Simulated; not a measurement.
**BNHO (quartet): PBE, BLYP, r2SCAN, PBE0, B3LYP, r2SCANh over vertical spin and charge gaps and displaced geometries, cc-pVDZ**

How well do these functionals follow the top wave-function level for BNHO (quartet) over vertical spin and charge gaps and displaced geometries?

Program: an electronic-structure code, Gaussian basis. Level of theory: cc-pVDZ, all electrons in the functionals. These are calculated values, not measurements.

The runs, in order: PBE, BLYP, r2SCAN, PBE0, B3LYP, r2SCANh, at charge 0, quartet; charge 0, doublet; charge 0, sextet; charge 1, triplet; charge 1, quintet; displaced geometry v1; displaced geometry v2 (not every functional at every point).

31 further runs of the same task are left out: 6 for a known fault of the program, 12 that didn't finish, 13 set aside as unsound or not needed. Runs told in other sessions of the task aren't counted.

### Step 1. The system

The geometry is a PBE0/def2-TZVP stationary point (not a proven minimum).

4 atoms, charge 0, spin multiplicity 4.

Atoms are counted from 1 here; the program's logs count them from 0.

Bond lengths: B1–O2 1.297 Å, B1–N3 1.456 Å, N3–H4 1.024 Å. Angles: O2–B1–N3 104.2°, B1–N3–H4 125.7°.

No dispersion term is added. B3LYP takes the VWN-RPA correlation.

The geometry shown and the zero of energy belong to the point charge 0, quartet. The yardstick, UCCSD(T), and other wave-function levels (R restricted, U unrestricted, valence and pair active spaces) come from earlier runs.

### Step 2. PBE, charge 0, quartet

File in.yaml:

```yaml
crystal:
  periodic: [false, false, false]
  atoms:
    - {symbol: B, position_ang: [0.000000, -0.641441, 0.112037]}
    - {symbol: O, position_ang: [0.000000, 0.293033, 1.012076]}
    - {symbol: N, position_ang: [0.000000, 0.081208, -1.152009]}
    - {symbol: H, position_ang: [0.000000, 1.100079, -1.258002]}
basis:
  gaussian: {orbitals: cc-pVDZ}
magnetization: {spin_polarized: true, initial_magnetization: 3}
hamiltonian: {xc: {name: PBE}}
output: {orbitals: {seedname: orbitals}}
```

Command:

```
$ dft run in.yaml --threads 1 --pin off --events-out ev --progress --plain --max-ram 2393MiB
```

Standard output, shortened:

```text
Functional definition: PBE
  name "PBE"
  cite "Perdew, Burke & Ernzerhof, Phys. Rev. Lett. 77, 3865 (1996) doi:10.1103/PhysRevLett.77.3865"
  parent pbe
[...]
545 factors; their error is unknown
[...]
mean field -4220.87060533 eV, -155.1141337371 hartree, gradient 1.7e-5 eV, S^2 3.757938; 0 other end points of the search recorded, 0 dependent functions left out
reference -4220.87063049 eV, -155.1141346615 hartree; 12, 9 occupied and 35, 38 virtual orbitals, 545 factors
Total energy: -4220.87063049 eV, -155.1141346615 hartree
```

Run time: 0.9 s. Hardware: 1 thread of Arm Neoverse V1, shared host.

From the report: ⟨S²⟩ of the determinant 3.758 (pure quartet: 3.75).

### Step 3. PBE, charge 0, doublet

Edit in.yaml of step 2 so:

```diff
@@ -9,3 +9,3 @@
   gaussian: {orbitals: cc-pVDZ}
-magnetization: {spin_polarized: true, initial_magnetization: 3}
+magnetization: {spin_polarized: true, initial_magnetization: 1}
 hamiltonian: {xc: {name: PBE}}
```

Launched as before.

Standard output, shortened:

```text
Functional definition: PBE
  name "PBE"
  cite "Perdew, Burke & Ernzerhof, Phys. Rev. Lett. 77, 3865 (1996) doi:10.1103/PhysRevLett.77.3865"
  parent pbe
[...]
545 factors; their error is unknown
[...]
mean field -4221.57468994 eV, -155.1400083694 hartree, gradient 1.4e-5 eV, S^2 0.755492; 14 other end points of the search recorded, 0 dependent functions left out
reference -4221.57471434 eV, -155.1400092657 hartree; 11, 10 occupied and 36, 37 virtual orbitals, 545 factors
Total energy: -4221.57471434 eV, -155.1400092657 hartree
```

It took 6.5 s on 1 thread of Arm Neoverse V1, shared host.

From the report: ⟨S²⟩ of the determinant 0.755 (pure doublet: 0.75).

From charge 0, quartet: -16.2 kcal/mol.

### Step 4. PBE, charge 0, sextet

Edit in.yaml of step 3 so:

```diff
@@ -9,3 +9,3 @@
   gaussian: {orbitals: cc-pVDZ}
-magnetization: {spin_polarized: true, initial_magnetization: 1}
+magnetization: {spin_polarized: true, initial_magnetization: 5}
 hamiltonian: {xc: {name: PBE}}
```

Launched as before.

Standard output, shortened:

```text
Functional definition: PBE
  name "PBE"
  cite "Perdew, Burke & Ernzerhof, Phys. Rev. Lett. 77, 3865 (1996) doi:10.1103/PhysRevLett.77.3865"
  parent pbe
[...]
545 factors; their error is unknown
[...]
mean field -4213.21690022 eV, -154.8328652621 hartree, gradient 1.2e-5 eV, S^2 8.755632; 10 other end points of the search recorded, 0 dependent functions left out
reference -4213.21693036 eV, -154.8328663698 hartree; 13, 8 occupied and 34, 39 virtual orbitals, 545 factors
Total energy: -4213.21693036 eV, -154.8328663698 hartree
```

It took 4.5 s on 1 thread of Arm Neoverse V1, shared host.

From the report: ⟨S²⟩ of the determinant 8.756 (pure sextet: 8.75).

From charge 0, quartet: +176.5 kcal/mol.

### Step 5. PBE, charge 1, triplet

Edit in.yaml of step 4 so:

```diff
@@ -9,3 +9,4 @@
   gaussian: {orbitals: cc-pVDZ}
-magnetization: {spin_polarized: true, initial_magnetization: 5}
+total_charge: 1
+magnetization: {spin_polarized: true, initial_magnetization: 2}
 hamiltonian: {xc: {name: PBE}}
```

Launched as before.

Standard output, shortened:

```text
Functional definition: PBE
  name "PBE"
  cite "Perdew, Burke & Ernzerhof, Phys. Rev. Lett. 77, 3865 (1996) doi:10.1103/PhysRevLett.77.3865"
  parent pbe
[...]
545 factors; their error is unknown
[...]
mean field -4211.96948289 eV, -154.7870235206 hartree, gradient 2.0e-5 eV, S^2 2.030459; 0 other end points of the search recorded, 0 dependent functions left out
reference -4211.96950626 eV, -154.7870243794 hartree; 11, 9 occupied and 36, 38 virtual orbitals, 545 factors
Total energy: -4211.96950626 eV, -154.7870243794 hartree
```

Wall time 1 s (1 thread of Arm Neoverse V1, shared host).

From the report: ⟨S²⟩ of the determinant 2.030 (pure triplet: 2.00).

From charge 0, quartet: +205.3 kcal/mol.

### Step 6. PBE, charge 1, quintet

Edit in.yaml of step 5 so:

```diff
@@ -10,3 +10,3 @@
 total_charge: 1
-magnetization: {spin_polarized: true, initial_magnetization: 2}
+magnetization: {spin_polarized: true, initial_magnetization: 4}
 hamiltonian: {xc: {name: PBE}}
```

Launched as before.

Standard output, shortened:

```text
Functional definition: PBE
  name "PBE"
  cite "Perdew, Burke & Ernzerhof, Phys. Rev. Lett. 77, 3865 (1996) doi:10.1103/PhysRevLett.77.3865"
  parent pbe
[...]
545 factors; their error is unknown
[...]
mean field -4208.30548872 eV, -154.6523742187 hartree, gradient 5.8e-6 eV, S^2 6.007549; 4 other end points of the search recorded, 0 dependent functions left out
reference -4208.30551322 eV, -154.6523751190 hartree; 12, 8 occupied and 35, 39 virtual orbitals, 545 factors
Total energy: -4208.30551322 eV, -154.6523751190 hartree
```

It took 2.2 s on 1 thread of Arm Neoverse V1, shared host.

From the report: ⟨S²⟩ of the determinant 6.008 (pure quintet: 6.00).

From charge 0, quartet: +289.8 kcal/mol.

### Step 7. PBE, displaced geometry v1

File in.yaml:

```yaml
crystal:
  periodic: [false, false, false]
  atoms:
    - {symbol: B, position_ang: [-0.014124, -0.649249, 0.134886]}
    - {symbol: O, position_ang: [-0.014957, 0.269083, 1.023772]}
    - {symbol: N, position_ang: [0.033007, 0.116568, -1.182926]}
    - {symbol: H, position_ang: [-0.069770, 1.072624, -1.259116]}
basis:
  gaussian: {orbitals: cc-pVDZ}
magnetization: {spin_polarized: true, initial_magnetization: 3}
hamiltonian: {xc: {name: PBE}}
output: {orbitals: {seedname: orbitals}}
```

Same command.

Standard output, shortened:

```text
Functional definition: PBE
  name "PBE"
  cite "Perdew, Burke & Ernzerhof, Phys. Rev. Lett. 77, 3865 (1996) doi:10.1103/PhysRevLett.77.3865"
  parent pbe
[...]
545 factors; their error is unknown
[...]
mean field -4220.66114550 eV, -155.1064362302 hartree, gradient 1.5e-5 eV, S^2 3.757050; 0 other end points of the search recorded, 0 dependent functions left out
reference -4220.66117067 eV, -155.1064371551 hartree; 12, 9 occupied and 35, 38 virtual orbitals, 545 factors
Total energy: -4220.66117067 eV, -155.1064371551 hartree
```

It took 0.96 s on 1 thread of Arm Neoverse V1, shared host.

From the report: ⟨S²⟩ of the determinant 3.757 (pure quartet: 3.75).

From charge 0, quartet: +4.8 kcal/mol.

### Step 8. PBE, displaced geometry v2

File in.yaml:

```yaml
crystal:
  periodic: [false, false, false]
  atoms:
    - {symbol: B, position_ang: [0.092749, -0.634679, 0.105938]}
    - {symbol: O, position_ang: [-0.072125, 0.308169, 1.017570]}
    - {symbol: N, position_ang: [0.004495, 0.063920, -1.154695]}
    - {symbol: H, position_ang: [0.087604, 1.027522, -1.242474]}
basis:
  gaussian: {orbitals: cc-pVDZ}
magnetization: {spin_polarized: true, initial_magnetization: 3}
hamiltonian: {xc: {name: PBE}}
output: {orbitals: {seedname: orbitals}}
```

Launched as before.

Standard output, shortened:

```text
Functional definition: PBE
  name "PBE"
  cite "Perdew, Burke & Ernzerhof, Phys. Rev. Lett. 77, 3865 (1996) doi:10.1103/PhysRevLett.77.3865"
  parent pbe
[...]
545 factors; their error is unknown
[...]
mean field -4220.74527276 eV, -155.1095278500 hartree, gradient 4.9e-6 eV, S^2 3.758550; 0 other end points of the search recorded, 0 dependent functions left out
reference -4220.74529773 eV, -155.1095287675 hartree; 12, 9 occupied and 35, 38 virtual orbitals, 545 factors
Total energy: -4220.74529773 eV, -155.1095287675 hartree
```

Run time: 0.99 s. Hardware: 1 thread of Arm Neoverse V1, shared host.

From the report: ⟨S²⟩ of the determinant 3.759 (pure quartet: 3.75).

From charge 0, quartet: +2.9 kcal/mol.

### Step 9. BLYP, charge 0, quartet

File in.yaml:

```yaml
crystal:
  periodic: [false, false, false]
  atoms:
    - {symbol: B, position_ang: [0.000000, -0.641441, 0.112037]}
    - {symbol: O, position_ang: [0.000000, 0.293033, 1.012076]}
    - {symbol: N, position_ang: [0.000000, 0.081208, -1.152009]}
    - {symbol: H, position_ang: [0.000000, 1.100079, -1.258002]}
basis:
  gaussian: {orbitals: cc-pVDZ}
magnetization: {spin_polarized: true, initial_magnetization: 3}
hamiltonian: {xc: {name: BLYP}}
```

Same command.

Standard output, shortened:

```text
Functional definition: BLYP
  name "BLYP"
  cite "Becke, Phys. Rev. A 38, 3098 (1988) doi:10.1103/PhysRevA.38.3098"
  cite "Lee, Yang & Parr, Phys. Rev. B 37, 785 (1988) doi:10.1103/PhysRevB.37.785"
[...]
545 factors; their error is unknown
[...]
mean field -4224.98540389 eV, -155.2653497950 hartree, gradient 1.4e-5 eV, S^2 3.759016; 0 other end points of the search recorded, 0 dependent functions left out
reference -4224.98562770 eV, -155.2653580197 hartree; 12, 9 occupied and 35, 38 virtual orbitals, 545 factors
Total energy: -4224.98562770 eV, -155.2653580197 hartree
```

Wall time 0.96 s (1 thread of Arm Neoverse V1, shared host).

From the report: ⟨S²⟩ of the determinant 3.759 (pure quartet: 3.75).

### Step 10. BLYP, charge 1, quintet

Edit in.yaml of step 9 so:

```diff
@@ -9,3 +9,4 @@
   gaussian: {orbitals: cc-pVDZ}
-magnetization: {spin_polarized: true, initial_magnetization: 3}
+total_charge: 1
+magnetization: {spin_polarized: true, initial_magnetization: 4}
 hamiltonian: {xc: {name: BLYP}}
```

Same command.

Standard output, shortened:

```text
Functional definition: BLYP
  name "BLYP"
  cite "Becke, Phys. Rev. A 38, 3098 (1988) doi:10.1103/PhysRevA.38.3098"
  cite "Lee, Yang & Parr, Phys. Rev. B 37, 785 (1988) doi:10.1103/PhysRevB.37.785"
[...]
545 factors; their error is unknown
[...]
mean field -4212.50074170 eV, -154.8065469218 hartree, gradient 5.4e-6 eV, S^2 6.008170; 5 other end points of the search recorded, 0 dependent functions left out
reference -4212.50095841 eV, -154.8065548860 hartree; 12, 8 occupied and 35, 39 virtual orbitals, 545 factors
Total energy: -4212.50095841 eV, -154.8065548860 hartree
```

Wall time 2.9 s (1 thread of Arm Neoverse V1, shared host).

From the report: ⟨S²⟩ of the determinant 6.008 (pure quintet: 6.00).

From charge 0, quartet: +287.9 kcal/mol.

### Step 11. BLYP, displaced geometry v2

File in.yaml:

```yaml
crystal:
  periodic: [false, false, false]
  atoms:
    - {symbol: B, position_ang: [0.092749, -0.634679, 0.105938]}
    - {symbol: O, position_ang: [-0.072125, 0.308169, 1.017570]}
    - {symbol: N, position_ang: [0.004495, 0.063920, -1.154695]}
    - {symbol: H, position_ang: [0.087604, 1.027522, -1.242474]}
basis:
  gaussian: {orbitals: cc-pVDZ}
magnetization: {spin_polarized: true, initial_magnetization: 3}
hamiltonian: {xc: {name: BLYP}}
```

The command is unchanged.

Standard output, shortened:

```text
Functional definition: BLYP
  name "BLYP"
  cite "Becke, Phys. Rev. A 38, 3098 (1988) doi:10.1103/PhysRevA.38.3098"
  cite "Lee, Yang & Parr, Phys. Rev. B 37, 785 (1988) doi:10.1103/PhysRevB.37.785"
[...]
545 factors; their error is unknown
[...]
mean field -4224.86176056 eV, -155.2608059865 hartree, gradient 1.1e-5 eV, S^2 3.759664; 0 other end points of the search recorded, 0 dependent functions left out
reference -4224.86198492 eV, -155.2608142314 hartree; 12, 9 occupied and 35, 38 virtual orbitals, 545 factors
Total energy: -4224.86198492 eV, -155.2608142314 hartree
```

Run time: 0.93 s. Hardware: 1 thread of Arm Neoverse V1, shared host.

From the report: ⟨S²⟩ of the determinant 3.760 (pure quartet: 3.75).

From charge 0, quartet: +2.9 kcal/mol.

### Step 12. r2SCAN, charge 0, quartet

File in.yaml:

```yaml
crystal:
  periodic: [false, false, false]
  atoms:
    - {symbol: B, position_ang: [0.000000, -0.641441, 0.112037]}
    - {symbol: O, position_ang: [0.000000, 0.293033, 1.012076]}
    - {symbol: N, position_ang: [0.000000, 0.081208, -1.152009]}
    - {symbol: H, position_ang: [0.000000, 1.100079, -1.258002]}
basis:
  gaussian: {orbitals: cc-pVDZ}
magnetization: {spin_polarized: true, initial_magnetization: 3}
hamiltonian: {xc: {name: r2SCAN}}
```

Launched as before.

Standard output, shortened:

```text
Functional definition: r2SCAN
  name "r2SCAN"
  cite "Furness, Kaplan, Ning, Perdew & Sun, J. Phys. Chem. Lett. 11, 8208 (2020) doi:10.1021/acs.jpclett.0c02405"
  cite "Furness, Kaplan, Ning, Perdew & Sun, J. Phys. Chem. Lett. 11, 9248 (2020) doi:10.1021/acs.jpclett.0c03077"
  parent r2scan
[...]
545 factors; their error is unknown
[...]
mean field -4223.69341857 eV, -155.2178702102 hartree, gradient 3.9e-5 eV, S^2 3.768193; 0 other end points of the search recorded, 0 dependent functions left out
reference -4223.69342652 eV, -155.2178705023 hartree; 12, 9 occupied and 35, 38 virtual orbitals, 545 factors
Total energy: -4223.69342652 eV, -155.2178705023 hartree
```

Wall time 2.4 s (1 thread of Arm Neoverse V1, shared host).

From the report: ⟨S²⟩ of the determinant 3.768 (pure quartet: 3.75).

### Step 13. r2SCAN, charge 0, doublet

Edit in.yaml of step 12 so:

```diff
@@ -9,3 +9,4 @@
   gaussian: {orbitals: cc-pVDZ}
-magnetization: {spin_polarized: true, initial_magnetization: 3}
+magnetization: {spin_polarized: true, initial_magnetization: 1}
 hamiltonian: {xc: {name: r2SCAN}}
+output: {forces: true}
```

Same command.

Standard output:

```text
Functional definition: r2SCAN
  name "r2SCAN"
  cite "Furness, Kaplan, Ning, Perdew & Sun, J. Phys. Chem. Lett. 11, 8208 (2020) doi:10.1021/acs.jpclett.0c02405"
  cite "Furness, Kaplan, Ning, Perdew & Sun, J. Phys. Chem. Lett. 11, 9248 (2020) doi:10.1021/acs.jpclett.0c03077"
  parent r2scan
  parameter k0 = 0.174
  parameter k1 = 0.065
  parameter a1 = 4.9479
  exchange = r2scan_x(k0 = k0, k1 = k1, a1 = a1)
  correlation = r2scan_c
545 factors; their error is unknown
mean field evaluation 1: about -4216.6186 eV, gradient 4.1e1 eV
mean field evaluation 2: about -4176.6814 eV, gradient 9.6e1 eV
mean field evaluation 4: about -4221.9056 eV, gradient 2.3e1 eV
mean field evaluation 8: about -4224.1605 eV, gradient 2.3e-1 eV
mean field evaluation 16: about -4224.1793 eV, gradient 4.3e-2 eV
mean field evaluation 32: about -4223.2671 eV, gradient 1.0e-4 eV
mean field evaluation 64: about -4224.1013 eV, gradient 4.4e-1 eV
mean field -4224.14950741 eV, -155.2346311661 hartree, gradient 9.3e-6 eV, S^2 0.815313; 10 other end points of the search recorded, 0 dependent functions left out
the calculation of the forces begins
reference -4224.14951520 eV, -155.2346314523 hartree; 11, 10 occupied and 36, 37 virtual orbitals, 545 factors
Total energy: -4224.14951520 eV, -155.2346314523 hartree
Atom 0 at     0.000000    -0.641441     0.112037 Å, force     0.000000     6.026345    -0.791084 eV/Å
Atom 1 at     0.000000     0.293033     1.012076 Å, force    -0.000000    -3.305118     0.448696 eV/Å
Atom 2 at     0.000000     0.081208    -1.152009 Å, force    -0.000000    -2.331342     0.499793 eV/Å
Atom 3 at     0.000000     1.100079    -1.258002 Å, force     0.000000    -0.389885    -0.157405 eV/Å
Dipole moment:    -0.000000    -0.156490    -0.245359 e Å
```

Wall time 12 s (1 thread of Arm Neoverse V1, shared host).

From the report: ⟨S²⟩ of the determinant 0.815 (pure doublet: 0.75).

From charge 0, quartet: -10.5 kcal/mol.

### Step 14. r2SCAN, charge 0, sextet

Edit in.yaml of step 13 so:

```diff
@@ -9,4 +9,3 @@
   gaussian: {orbitals: cc-pVDZ}
-magnetization: {spin_polarized: true, initial_magnetization: 1}
+magnetization: {spin_polarized: true, initial_magnetization: 5}
 hamiltonian: {xc: {name: r2SCAN}}
-output: {forces: true}
```

Same command.

Standard output, shortened:

```text
Functional definition: r2SCAN
  name "r2SCAN"
  cite "Furness, Kaplan, Ning, Perdew & Sun, J. Phys. Chem. Lett. 11, 8208 (2020) doi:10.1021/acs.jpclett.0c02405"
  cite "Furness, Kaplan, Ning, Perdew & Sun, J. Phys. Chem. Lett. 11, 9248 (2020) doi:10.1021/acs.jpclett.0c03077"
  parent r2scan
[...]
545 factors; their error is unknown
[...]
mean field -4216.44470328 eV, -154.9514848368 hartree, gradient 1.0e-5 eV, S^2 8.761938; 4 other end points of the search recorded, 0 dependent functions left out
reference -4216.44471230 eV, -154.9514851683 hartree; 13, 8 occupied and 34, 39 virtual orbitals, 545 factors
Total energy: -4216.44471230 eV, -154.9514851683 hartree
```

It took 4.7 s on 1 thread of Arm Neoverse V1, shared host.

From the report: ⟨S²⟩ of the determinant 8.762 (pure sextet: 8.75).

From charge 0, quartet: +167.2 kcal/mol.

### Step 15. r2SCAN, charge 1, triplet

Edit in.yaml of step 14 so:

```diff
@@ -9,3 +9,5 @@
   gaussian: {orbitals: cc-pVDZ}
-magnetization: {spin_polarized: true, initial_magnetization: 5}
+total_charge: 1
+magnetization: {spin_polarized: true, initial_magnetization: 2}
 hamiltonian: {xc: {name: r2SCAN}}
+output: {forces: true}
```

Launched as before.

Standard output:

```text
Functional definition: r2SCAN
  name "r2SCAN"
  cite "Furness, Kaplan, Ning, Perdew & Sun, J. Phys. Chem. Lett. 11, 8208 (2020) doi:10.1021/acs.jpclett.0c02405"
  cite "Furness, Kaplan, Ning, Perdew & Sun, J. Phys. Chem. Lett. 11, 9248 (2020) doi:10.1021/acs.jpclett.0c03077"
  parent r2scan
  parameter k0 = 0.174
  parameter k1 = 0.065
  parameter a1 = 4.9479
  exchange = r2scan_x(k0 = k0, k1 = k1, a1 = a1)
  correlation = r2scan_c
545 factors; their error is unknown
mean field evaluation 1: about -4198.8617 eV, gradient 6.2e1 eV
mean field evaluation 2: about -4060.0156 eV, gradient 1.4e2 eV
mean field evaluation 4: about -4211.4896 eV, gradient 2.6e1 eV
mean field evaluation 8: about -4214.5758 eV, gradient 4.2e-1 eV
mean field evaluation 16: about -4214.5545 eV, gradient 1.1e-3 eV
mean field -4214.55447225 eV, -154.8820201277 hartree, gradient 7.9e-5 eV, S^2 2.109534; 0 other end points of the search recorded, 0 dependent functions left out
the calculation of the forces begins
reference -4214.55447985 eV, -154.8820204068 hartree; 11, 9 occupied and 36, 38 virtual orbitals, 545 factors
Total energy: -4214.55447985 eV, -154.8820204068 hartree
Atom 0 at     0.000000    -0.641441     0.112037 Å, force     0.000000     5.232956    -0.389081 eV/Å
Atom 1 at     0.000000     0.293033     1.012076 Å, force     0.000000    -3.177505    -0.126098 eV/Å
Atom 2 at     0.000000     0.081208    -1.152009 Å, force    -0.000000    -2.581110     1.076455 eV/Å
Atom 3 at     0.000000     1.100079    -1.258002 Å, force     0.000000     0.525660    -0.561275 eV/Å
Dipole moment:    -0.000000    -0.311000    -0.495095 e Å
```

It took 2.6 s on 1 thread of Arm Neoverse V1, shared host.

From the report: ⟨S²⟩ of the determinant 2.110 (pure triplet: 2.00).

From charge 0, quartet: +210.7 kcal/mol.

### Step 16. r2SCAN, charge 1, quintet

Edit in.yaml of step 15 so:

```diff
@@ -10,3 +10,3 @@
 total_charge: 1
-magnetization: {spin_polarized: true, initial_magnetization: 2}
+magnetization: {spin_polarized: true, initial_magnetization: 4}
 hamiltonian: {xc: {name: r2SCAN}}
```

Same command.

Standard output:

```text
Functional definition: r2SCAN
  name "r2SCAN"
  cite "Furness, Kaplan, Ning, Perdew & Sun, J. Phys. Chem. Lett. 11, 8208 (2020) doi:10.1021/acs.jpclett.0c02405"
  cite "Furness, Kaplan, Ning, Perdew & Sun, J. Phys. Chem. Lett. 11, 9248 (2020) doi:10.1021/acs.jpclett.0c03077"
  parent r2scan
  parameter k0 = 0.174
  parameter k1 = 0.065
  parameter a1 = 4.9479
  exchange = r2scan_x(k0 = k0, k1 = k1, a1 = a1)
  correlation = r2scan_c
545 factors; their error is unknown
mean field evaluation 1: about -4206.1582 eV, gradient 3.7e1 eV
mean field evaluation 2: about -4176.0790 eV, gradient 8.2e1 eV
mean field evaluation 4: about -4211.4572 eV, gradient 2.8e0 eV
mean field evaluation 8: about -4211.4703 eV, gradient 1.4e-1 eV
mean field evaluation 16: about -4211.4704 eV, gradient 1.5e-4 eV
mean field evaluation 32: about -4211.1633 eV, gradient 2.6e-6 eV
mean field -4211.47040614 eV, -154.7686827884 hartree, gradient 6.1e-6 eV, S^2 6.015243; 4 other end points of the search recorded, 0 dependent functions left out
the calculation of the forces begins
reference -4211.47041405 eV, -154.7686830793 hartree; 12, 8 occupied and 35, 39 virtual orbitals, 545 factors
Total energy: -4211.47041405 eV, -154.7686830793 hartree
Atom 0 at     0.000000    -0.641441     0.112037 Å, force     0.000000    -4.516665    -1.515531 eV/Å
Atom 1 at     0.000000     0.293033     1.012076 Å, force    -0.000000     3.028547     3.728890 eV/Å
Atom 2 at     0.000000     0.081208    -1.152009 Å, force    -0.000000     0.622546    -1.102276 eV/Å
Atom 3 at     0.000000     1.100079    -1.258002 Å, force     0.000000     0.865572    -1.111083 eV/Å
Dipole moment:    -0.000000     0.139200    -0.549815 e Å
```

It took 7 s on 1 thread of Arm Neoverse V1, shared host.

From the report: ⟨S²⟩ of the determinant 6.015 (pure quintet: 6.00).

From charge 0, quartet: +281.9 kcal/mol.

[end of part 1 of 3]
